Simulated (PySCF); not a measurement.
# CH4S (methanethiol) at FCI/STO-3G

Aim: the vertical ionisation energy of CH4S (methanethiol) at FCI/STO-3G, from 2 runs. 

The results are computed with PySCF 2.14.0.

5 further runs of the same task are left out: 5 set aside as unsound or not needed.

**Measured values to compare with.**

NIST CCCBDB quotes, for the gas: vertical ionisation energy 9.44 eV.

How close the calculation comes is told below.

## (1) The molecule

The species is CH4S (6 atoms), meant as a singlet with charge 0. SMILES: `CS`. Geometry: relaxed at PBE0-D4/def2-TZVP.

Bond lengths: C1–S2 1.806 Å, C1–H3 1.089 Å, C1–H4 1.090 Å, C1–H5 1.089 Å, S2–H6 1.342 Å. Angles: C1–S2–H6 97.1°, S2–C1–H3 111.5°, S2–C1–H4 106.2°, S2–C1–H5 111.5°, H3–C1–H4 108.6°, H3–C1–H5 110.3°, H4–C1–H5 108.6°.

## (2) The energy at FCI/STO-3G

File input.py:

```python
# CS
from pyscf import gto, mcscf
from pyscf import fci

mol = gto.M(
    atom='''
C     -0.144730    -0.282510    -0.375110
S      0.565000     0.041950     1.253720
H     -1.183620     0.040360    -0.430010
H     -0.109440    -1.363350    -0.511920
H      0.439040     0.186520    -1.166170
H      0.433740     1.377050     1.229490
''',
    spin=0,
    max_memory=1860,
    basis='sto-3g',
    verbose=3,
)

mf = mol.RHF()
mf.conv_tol = 1e-10
mf.kernel()
if not mf.converged:
    mf = mf.newton().run(mf.mo_coeff, mf.mo_occ)

cas = mcscf.CASCI(mf, mf.mo_coeff.shape[-1] - 6, (mol.nelec[0] - 6, mol.nelec[1] - 6))  # full CI above the frozen core
cas.fcisolver = fci.direct_spin0.FCI(mol)  # even spin states alone
cas.kernel()
print('<S^2> = %.4f' % cas.fcisolver.spin_square(cas.ci, cas.ncas, cas.nelecas)[0])
e_final = cas.e_tot
print('E = %.10f Eh' % e_final)
```

Started as:

```console
OMP_NUM_THREADS=1 python input.py
```

Output:

```text
converged SCF energy = -432.895478818521
CASCI E = -433.004835359190  E(CI) = -39.1356207665797  S^2 = 0.0000000
<S^2> = 0.0000
E = -433.0048353592 Eh
```

Wall time 6 s (1 thread of Arm Neoverse V2, shared host); peak memory 0.24 GiB.

## (3) The doublet cation at the same level

File input.py:

```python
from pyscf import gto, scf, mcscf

mol = gto.M(
    atom=[
    ('C', (-0.144730, -0.282510, -0.375110)),
    ('S', (0.565000, 0.041950, 1.253720)),
    ('H', (-1.183620, 0.040360, -0.430010)),
    ('H', (-0.109440, -1.363350, -0.511920)),
    ('H', (0.439040, 0.186520, -1.166170)),
    ('H', (0.433740, 1.377050, 1.229490)),
],
    verbose=3,
    spin=1,
    basis='sto-3g',
    charge=1,
    max_memory=1860,
)

mf = scf.ROHF(mol)
mf.conv_tol = 1e-10
mf.kernel()
if not mf.converged:
    mf = mf.newton().run(mf.mo_coeff, mf.mo_occ)

cas = mcscf.CASCI(mf, mf.mo_coeff.shape[-1] - 6, (mol.nelec[0] - 6, mol.nelec[1] - 6))  # full CI above the frozen core
cas.fix_spin_(ss=0.75)
cas.kernel()
e_final = cas.e_tot
print('Final energy', e_final)
```

Started as:

```console
OMP_NUM_THREADS=1 python input.py
```

Output:

```text
converged SCF energy = -432.672469906974
CASCI E = -432.782087099297  E(CI) = -38.9105819277010  S^2 = 0.7500000
Final energy -432.78208709929737
```

Wall time 12 s (1 thread of Arm Neoverse V2, shared host); peak memory 0.26 GiB.

## (4) Results

Level: FCI/STO-3G, 6 core orbitals frozen.

| quantity | value |
| --- | --- |
| singlet CH4S: total energy | -433.00484 Eh |
| singlet CH4S: dipole moment (Hartree–Fock density) | 0.98 D |
| singlet CH4S: HOMO energy (Hartree–Fock orbitals) | -7.05 eV |
| singlet CH4S: LUMO energy (Hartree–Fock orbitals) | 12.59 eV |
| singlet CH4S: HOMO–LUMO gap (Hartree–Fock orbitals) | 19.64 eV |
| singlet CH4S: correlation energy (6 core orbitals frozen) | -109.4 mEh |
| doublet cation: total energy | -432.78209 Eh |
| doublet cation: correlation energy (6 core orbitals frozen) | -109.6 mEh |
| vertical ionisation energy (to the doublet cation) | 6.061 eV |

What this shows: The vertical ionisation energy comes to 6.06 eV (140 kcal/mol). The measured vertical value is 9.44 eV (NIST CCCBDB): this level is 3.38 eV (36 %) too low. In a minimal basis such a difference can be off by several eV, whatever the method.
